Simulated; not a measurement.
According to LDA (plane waves, PAW), ZnGeP$_{2}$ in the chalcopyrite structure (I-42d) relaxes to a = 5.374 Å, c = 10.626 Å. Ge has 4 nearest neighbours from 2.32 Å (tetrahedral); Zn has 4 nearest neighbours from 2.32 Å (tetrahedral); P has 4 nearest neighbours from 2.32 Å (tetrahedral). Its formation energy from the elements is -0.22 eV/atom, with no fitted shifts.

The Kohn–Sham gap is 1.00 eV (indirect). The valence maximum lies at Γ and the conduction minimum on the M–S line, 34 % of the way from M (4 equivalent valleys). Electrons at the band edge weigh 0.26, 0.26, 0.97 mₑ (principal values). The hole mass is 0.099, 0.32, 0.32 mₑ (principal values).

The relaxed-ion elastic constants in GPa are C11 = 139, C12 = 63.3, C13 = 64.1, C33 = 139, C44 = 69.9, C66 = 69.7. The elastic constants imply a Debye temperature near 438 K. Without the LO–TO term the highest mode at Γ lies at 393 cm⁻¹.

Measured, for comparison: gap (eV) 2.05 [pseudodirect; temperature not stated; sources disagree; as given in Sergey N. Rashkeev, Sukit Limpijumnong, Walter R. L. Lambrecht, Physical review. B, Condensed matter (1999), arXiv:cond-mat/9809378] against 1.00 (no spin–orbit coupling); a (Å) 5.463 [temperature not stated; as given in Sergey N. Rashkeev, Sukit Limpijumnong, Walter R. L. Lambrecht, Physical review. B, Condensed matter (1999), arXiv:cond-mat/9809378] against 5.374; c (Å) 10.740 [temperature not stated; as given in Sergey N. Rashkeev, Sukit Limpijumnong, Walter R. L. Lambrecht, Physical review. B, Condensed matter (1999), arXiv:cond-mat/9809378] against 10.626. The calculation is for a static lattice.

The LDA relaxation kept the symmetry of its start. The references are the lowest solids computed at this level, not always the standard phases. Scalar-relativistic: spin–orbit coupling is off unless named, which matters more the heavier the elements.

Potentials: the later of the program's two PAW sets.
